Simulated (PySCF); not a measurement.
PySCF input (TPSSh/def2-TZVPD):

```python
from pyscf import gto, scf, dft

mol = gto.M(
    atom='''
    O     0.00797430    0.03127390    1.17113953
    C     0.01594649    1.23699325    0.39861600
    C    -0.00912020   -1.05942675    0.35440347
    C     0.00238201    0.77005062   -0.90890318
    C    -0.01334858   -0.66592199   -0.94516083
    H    -0.01658194   -2.03380540    0.82240935
    H     0.00366830    1.41506903   -1.77894846
    H    -0.02603907   -1.32162564   -1.80630991
    ''',
    basis='def2-tzvpd',
    charge=-1,
    spin=0,
    verbose=4,
)

mf = dft.RKS(mol, xc='tpssh').density_fit(auxbasis='def2-universal-jkfit')
mf.grids.level = 3
mf.conv_tol = 1e-9
mf.max_cycle = 100
mf.max_memory = 1500
mf.kernel()
if not mf.converged:
    mf = mf.newton()
    mf.kernel(mf.make_rdm1())
mf.analyze()
```

Output:

```
PySCF version 2.14.0

[INPUT] verbose = 4
[INPUT] num. atoms = 8
[INPUT] num. electrons = 36
[INPUT] charge = -1
[INPUT] spin (= nelec alpha-beta = 2S) = 0
[INPUT] symmetry False subgroup None
[INPUT] Mole.unit = angstrom
[INPUT] Symbol           X                Y                Z      unit          X                Y                Z       unit  Magmom
[INPUT]  1 O      0.007974300000   0.031273900000   1.171139530000 AA    0.015069243035   0.059099105847   2.213132965352 Bohr   0.0
[INPUT]  2 C      0.015946490000   1.236993250000   0.398616000000 AA    0.030134498748   2.337578460436   0.753275068870 Bohr   0.0
[INPUT]  3 C     -0.009120200000  -1.059426750000   0.354403470000 AA   -0.017234680201  -2.002026406538   0.669725495896 Bohr   0.0
[INPUT]  4 C      0.002382010000   0.770050620000  -0.908903180000 AA    0.004501346526   1.455184773852  -1.717578083946 Bohr   0.0
[INPUT]  5 C     -0.013348580000  -0.665921990000  -0.945160830000 AA   -0.025225160352  -1.258410181425  -1.786095112367 Bohr   0.0
[INPUT]  6 H     -0.016581940000  -2.033805400000   0.822409350000 AA   -0.031335325214  -3.843335196661   1.554128433782 Bohr   0.0
[INPUT]  7 H      0.003668300000   1.415069030000  -1.778948460000 AA    0.006932082343   2.674092914054  -3.361725379117 Bohr   0.0
[INPUT]  8 H     -0.026039070000  -1.321625640000  -1.806309910000 AA   -0.049206710838  -2.497510498803  -3.413431025988 Bohr   0.0

nuclear repulsion = 150.243502670151
number of shells = 81
number of NR pGTOs = 296
number of NR cGTOs = 215
basis = def2-tzvpd
ecp = {}

******** <class 'pyscf.df.df_jk.DFRKS'> ********
method = DFRKS
initial guess = minao
damping factor = 0
level_shift factor = 0
DIIS = <class 'pyscf.scf.diis.CDIIS'>
diis_start_cycle = 1
diis_space = 8
diis_damp = 0
SCF conv_tol = 1e-09
SCF conv_tol_grad = None
SCF max_cycles = 100
direct_scf = False
XC library pyscf.dft.libxc version 7.1.2
    S. Lehtola, C. Steigemann, M. J. T. Oliveira, and M. A. L. Marques,  SoftwareX 7, 1–5 (2018)
XC functionals = tpssh
    V. N. Staroverov, G. E. Scuseria, J. Tao, and J. P. Perdew,  J. Chem. Phys. 119, 12129 (2003)
radial grids:
    Treutler-Ahlrichs [JCP 102, 346 (1995); DOI:10.1063/1.469408] (M4) radial grids

becke partition: Becke, JCP 88, 2547 (1988); DOI:10.1063/1.454033
pruning grids: <function nwchem_prune>
grids dens level: 3
symmetrized grids: False
atomic radii adjust function: <function treutler_atomic_radii_adjust>
small_rho_cutoff = 0
Set gradient conv threshold to 3.16228e-05
Initial guess from minao.
tot grids = 99984
******** <class 'pyscf.df.df.DF'> ********
auxbasis = def2-universal-jkfit
init E= -230.107567220981
  HOMO = -0.256070738901887  LUMO = -0.0715370755525946  gap/eV = 5.02142
cycle= 1 E= -229.360266058492  delta_E= 0.747  |g|= 0.67  |ddm|= 3.11
[...]
cycle= 12 E= -229.487089568934  delta_E= -2.51e-10  |g|= 6.36e-06  |ddm|= 0.000163
  HOMO = 0.0161832358125424  LUMO = 0.143737162120672  gap/eV = 3.47092
Extra cycle  E= -229.487089568923  delta_E= 1.06e-11  |g|= 9.04e-06  |ddm|= 0.000303
converged SCF energy = -229.487089568923
**** SCF Summaries ****
Total Energy =                        -229.487089568923295
Nuclear Repulsion Energy =             150.243502670150747
One-electron Energy =                 -615.517065700321155
Two-electron Energy =                  235.786473461247112
Two-electron Coulomb Energy =          267.384113573767024
DFT Exchange-Correlation Energy =      -31.597640112519919
HOMO-LUMO gap [eV] =                     3.470919127137150
**** MO energy ****
MO #1   energy= -18.8914661941631  occ= 2
MO #2   energy= -9.95546447173201  occ= 2
MO #3   energy= -9.91698485418766  occ= 2
MO #4   energy= -9.90087240513627  occ= 2
MO #5   energy= -9.88682641751103  occ= 2
MO #6   energy= -0.84181333373542  occ= 2
MO #7   energy= -0.561311459381599 occ= 2
MO #8   energy= -0.490391486080885 occ= 2
MO #9   energy= -0.356488503623371 occ= 2
MO #10  energy= -0.326417807527097 occ= 2
MO #11  energy= -0.296742631993673 occ= 2
MO #12  energy= -0.204535947766926 occ= 2
MO #13  energy= -0.195859620628616 occ= 2
MO #14  energy= -0.175695000097718 occ= 2
MO #15  energy= -0.128846253831714 occ= 2
MO #16  energy= -0.0605506847123713 occ= 2
MO #17  energy= 0.000659212297388272 occ= 2
MO #18  energy= 0.0161832358125424 occ= 2
MO #19  energy= 0.143737162120672  occ= 0
MO #20  energy= 0.161882364868845  occ= 0
MO #21  energy= 0.177194224909065  occ= 0
MO #22  energy= 0.190159083409387  occ= 0
MO #23  energy= 0.202609558696869  occ= 0
MO #24  energy= 0.216733197476701  occ= 0
MO #25  energy= 0.218937350575061  occ= 0
MO #26  energy= 0.234214532204493  occ= 0
MO #27  energy= 0.249129303409615  occ= 0
MO #28  energy= 0.250191545867947  occ= 0
MO #29  energy= 0.280879007805815  occ= 0
MO #30  energy= 0.29299202014034   occ= 0
MO #31  energy= 0.30268063217557   occ= 0
MO #32  energy= 0.308785207142154  occ= 0
MO #33  energy= 0.315126931697239  occ= 0
MO #34  energy= 0.334433381669637  occ= 0
MO #35  energy= 0.343549372350972  occ= 0
MO #36  energy= 0.366160815421055  occ= 0
MO #37  energy= 0.373804906198483  occ= 0
MO #38  energy= 0.377062710613954  occ= 0
MO #39  energy= 0.392127125074384  occ= 0
MO #40  energy= 0.407343926764126  occ= 0
MO #41  energy= 0.410648660004323  occ= 0
MO #42  energy= 0.419764148279723  occ= 0
MO #43  energy= 0.434152995018023  occ= 0
MO #44  energy= 0.438234532830358  occ= 0
MO #45  energy= 0.443522042635993  occ= 0
MO #46  energy= 0.451495280777914  occ= 0
MO #47  energy= 0.457579213362326  occ= 0
MO #48  energy= 0.468154691080985  occ= 0
MO #49  energy= 0.473499086689915  occ= 0
MO #50  energy= 0.476131203167825  occ= 0
MO #51  energy= 0.488544877730372  occ= 0
MO #52  energy= 0.513372429466784  occ= 0
MO #53  energy= 0.528893621873216  occ= 0
MO #54  energy= 0.531043386538118  occ= 0
MO #55  energy= 0.533054616413464  occ= 0
MO #56  energy= 0.541161587833605  occ= 0
MO #57  energy= 0.5614015627658    occ= 0
MO #58  energy= 0.569268230628985  occ= 0
MO #59  energy= 0.581824104602193  occ= 0
MO #60  energy= 0.602280530592113  occ= 0
MO #61  energy= 0.612946835492066  occ= 0
MO #62  energy= 0.619631373835068  occ= 0
MO #63  energy= 0.622609990333826  occ= 0
MO #64  energy= 0.634192692739894  occ= 0
MO #65  energy= 0.648660846859673  occ= 0
MO #66  energy= 0.659526498374218  occ= 0
MO #67  energy= 0.676356336218889  occ= 0
MO #68  energy= 0.696630155654659  occ= 0
MO #69  energy= 0.703469538177717  occ= 0
MO #70  energy= 0.729782624769236  occ= 0
MO #71  energy= 0.731902185662265  occ= 0
MO #72  energy= 0.754484823167598  occ= 0
MO #73  energy= 0.776463687349636  occ= 0
MO #74  energy= 0.7798116777433    occ= 0
MO #75  energy= 0.801565553525089  occ= 0
MO #76  energy= 0.816830416398571  occ= 0
MO #77  energy= 0.828863883834766  occ= 0
MO #78  energy= 0.840722508366146  occ= 0
MO #79  energy= 0.858195341202283  occ= 0
MO #80  energy= 0.869936378247263  occ= 0
MO #81  energy= 0.872364156088785  occ= 0
MO #82  energy= 0.879182400174051  occ= 0
MO #83  energy= 0.895413576337633  occ= 0
MO #84  energy= 0.896013082949076  occ= 0
MO #85  energy= 0.935806147146859  occ= 0
MO #86  energy= 0.936009703948036  occ= 0
MO #87  energy= 0.956567257090438  occ= 0
MO #88  energy= 0.990789658833984  occ= 0
MO #89  energy= 1.00618123703416   occ= 0
MO #90  energy= 1.01697405097577   occ= 0
MO #91  energy= 1.03625909854563   occ= 0
MO #92  energy= 1.09839443675338   occ= 0
MO #93  energy= 1.12605819602384   occ= 0
MO #94  energy= 1.14118557931097   occ= 0
MO #95  energy= 1.18313188487266   occ= 0
MO #96  energy= 1.19369757266357   occ= 0
MO #97  energy= 1.23153391239269   occ= 0
MO #98  energy= 1.27472156141986   occ= 0
MO #99  energy= 1.3284497258288    occ= 0
MO #100 energy= 1.33409874573138   occ= 0
MO #101 energy= 1.3528573539342    occ= 0
MO #102 energy= 1.3756928616261    occ= 0
MO #103 energy= 1.39228486679418   occ= 0
MO #104 energy= 1.45413686659733   occ= 0
MO #105 energy= 1.47334416812345   occ= 0
MO #106 energy= 1.51453455864666   occ= 0
MO #107 energy= 1.52646573026115   occ= 0
[...]
```

It need not be the lowest isomer of its formula. Whether it binds its extra electron was not tested at this geometry.
